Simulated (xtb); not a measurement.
xtb input (GFN2-xTB):

```bash
xtb mol.xyz --gfn 2 --ohess tight --chrg -1 --uhf 0
```
mol.xyz:
```
4

C      0.00925404     0.27964845    -0.24115953
Cl    -0.03733097     0.27142319     1.51753673
H      0.85362804    -0.22818424    -0.59050473
H     -0.87549336    -0.28983347    -0.64351053
```

Output:

```
           -------------------------------------------------
          |                Calculation Setup                |
           -------------------------------------------------

           -------------------------------------------------
          |                 G F N 2 - x T B                 |
           -------------------------------------------------

        Reference                      10.1021/acs.jctc.8b01176
      * Hamiltonian:
        H0-scaling (s, p, d)           1.850000    2.230000    2.230000
        zeta-weighting                 0.500000
      * Dispersion:
        s8                             2.700000
        a1                             0.520000
        a2                             5.000000
        s9                             5.000000
      * Repulsion:
        kExp                           1.500000    1.000000
        rExp                           1.000000
      * Coulomb:
        alpha                          2.000000
        third order                    shell-resolved
        anisotropic                    true
        a3                             3.000000
        a5                             4.000000
        cn-shift                       1.200000
        cn-exp                         4.000000
        max-rad                        5.000000

          ...................................................
          :                      SETUP                      :
          :.................................................:
          :  # basis functions                  16          :
          :  # atomic orbitals                  15          :
          :  # shells                            7          :
          :  # electrons                        14          :
          :  max. iterations                   250          :
          :  Hamiltonian                  GFN2-xTB          :
          :  restarted?                      false          :
          :  GBSA solvation                  false          :
          :  PC potential                    false          :
          :  electronic temp.          300.0000000     K    :
          :  accuracy                    1.0000000          :
          :  -> integral cutoff          0.2500000E+02      :
          :  -> integral neglect         0.1000000E-07      :
          :  -> SCF convergence          0.1000000E-05 Eh   :
          :  -> wf. convergence          0.1000000E-03 e    :
          :  Broyden damping             0.4000000          :
          :  net charge                         -1          :
          :  unpaired electrons                  0          :
          ...................................................

 iter      E             dE          RMSdq      gap      omega  full diag
   1     -7.8409867 -0.784099E+01  0.721E+00    4.35       0.0  T
   2     -7.8566802 -0.156934E-01  0.374E+00    5.00       1.0  T
   3     -7.8575210 -0.840792E-03  0.112E+00    5.09       1.0  T
   4     -7.8579870 -0.466080E-03  0.480E-01    5.01       1.0  T
   5     -7.8583617 -0.374643E-03  0.277E-01    5.00       1.0  T
   6     -7.8584426 -0.809125E-04  0.138E-01    4.95       1.0  T
[...]
Molecule has the following symmetry elements: (sigma)
It seems to be the Cs point group
     2  17 Cl   0.772 --     1 C    0.767
     3   1 H    0.982 --     1 C    0.980
     4   1 H    0.982 --     1 C    0.980
 ---------------------------------------------------------------------------

Topologies differ in total number of bonds
Writing topology from bond orders to xtbtopo.mol

molecular dipole:
                 x           y           z       tot (Debye)
 q only:        0.047      -0.238      -1.093
   full:        0.065      -0.833      -1.311       3.951
molecular quadrupole (traceless):
                xx          xy          yy          xz          yz          zz
 q only:        1.813       0.011       2.498       0.167      -1.129      -4.312
  q+dip:        3.945       0.050       3.203       0.239      -0.289      -7.148
   full:        3.737       0.065       2.369       0.218      -0.275      -6.107

           -------------------------------------------------
          |                Geometry Summary                 |
           -------------------------------------------------

      molecular mass/u    :       49.4795550
   center of mass at/Å    :       -0.0347549       0.2485551       0.9990717
  moments of inertia/u·Å² :        0.2316217E+01   0.3743361E+02   0.3825446E+02
rotational constants/cm⁻¹ :        0.7278089E+01   0.4503341E+00   0.4406710E+00

           -------------------------------------------------
          |               Frequency Printout                |
           -------------------------------------------------
 projected vibrational frequencies (cm⁻¹)
eigval :       -0.00    -0.00     0.00     0.00     0.00     0.00
eigval :      542.22  1098.08  1140.32  1499.06  2561.80  2592.23
 reduced masses (amu)
   1:  2.50   2: 33.76   3: 34.23   4: 19.67   5: 11.52   6: 18.36   7: 18.09   8:  1.97
   9:  2.88  10:  1.99  11:  2.04  12:  1.42
 IR intensities (km·mol⁻¹)
   1:  6.39   2: 11.47   3: 12.63   4: 22.17   5: 17.64   6:  9.12   7:  1.69   8:  0.03
   9: 24.49  10: 55.89  11:393.39  12:148.64
 Raman intensities (Ä⁴*amu⁻¹)
   1:  0.00   2:  0.00   3:  0.00   4:  0.00   5:  0.00   6:  0.00   7:  0.00   8:  0.00
   9:  0.00  10:  0.00  11:  0.00  12:  0.00
 output can be read by thermo (or use thermo option).
 writing <g98.out> molden fake output.
 recommended (thermochemical) frequency scaling factor: 1.0
           -------------------------------------------------
          |             Thermodynamic Functions             |
           -------------------------------------------------

cs  symmetry found (for desy threshold:  0.10E+00) used in thermo

          ...................................................
          :                      SETUP                      :
          :.................................................:
          :  # frequencies                           6      :
          :  # imaginary freq.                       0      :
          :  linear?                             false      :
          :  only rotor calc.                    false      :
          :  symmetry                               cs      :
          :  rotational number                       1      :
          :  scaling factor                  1.0000000      :
          :  rotor cutoff                   50.0000000 cm⁻¹ :
          :  imag. cutoff                  -20.0000000 cm⁻¹ :
          :.................................................:

    mode    ω/cm⁻¹     T·S(HO)/kcal·mol⁻¹    T·S(FR)/kcal·mol⁻¹   T·S(vib)
   ------------------------------------------------------------------------
   ------------------------------------------------------------------------

   temp. (K)  partition function   enthalpy   heat capacity  entropy
                                   cal/mol     cal/K/mol   cal/K/mol   J/K/mol
 298.15  VIB   1.09                  154.441      1.763      0.688
         ROT  0.440E+04              888.752      2.981     19.652
         INT  0.479E+04             1043.193      4.744     20.341
         TR   0.337E+27             1481.254      4.968     37.604
         TOT                        2524.4469     9.7123    57.9444   242.4395
Note: The following floating-point exceptions are signalling: IEEE_UNDERFLOW_FLAG IEEE_DENORMAL
normal termination of xtb

       T/K    H(0)-H(T)+PV         H(T)/Eh          T*S/Eh         G(T)/Eh
   ------------------------------------------------------------------------
    298.15    0.402296E-02    0.255145E-01    0.275313E-01   -0.201674E-02
   ------------------------------------------------------------------------

         :::::::::::::::::::::::::::::::::::::::::::::::::::::
         ::                  THERMODYNAMIC                  ::
         :::::::::::::::::::::::::::::::::::::::::::::::::::::
         :: total free energy          -7.829535287052 Eh   ::
         ::.................................................::
         :: total energy               -7.827518551373 Eh   ::
         :: zero point energy           0.021491572994 Eh   ::
         :: G(RRHO) w/o ZPVE           -0.023508308673 Eh   ::
         :: G(RRHO) contrib.           -0.002016735679 Eh   ::
         :::::::::::::::::::::::::::::::::::::::::::::::::::::

optimized geometry written to: xtbopt.xyz

           -------------------------------------------------
          | TOTAL ENERGY               -7.827518551373 Eh   |
          | TOTAL ENTHALPY             -7.802004016173 Eh   |
          | TOTAL FREE ENERGY          -7.829535287052 Eh   |
          | GRADIENT NORM               0.000225272013 Eh/α |
          | HOMO-LUMO GAP               4.760657678261 eV   |
           -------------------------------------------------

------------------------------------------------------------------------
------------------------------------------------------------------------
 total:
 SCF:
 ANC optimizer:
 analytical hessian:
```

It need not be the lowest isomer of its formula. Whether it binds its extra electron was not tested at this geometry.
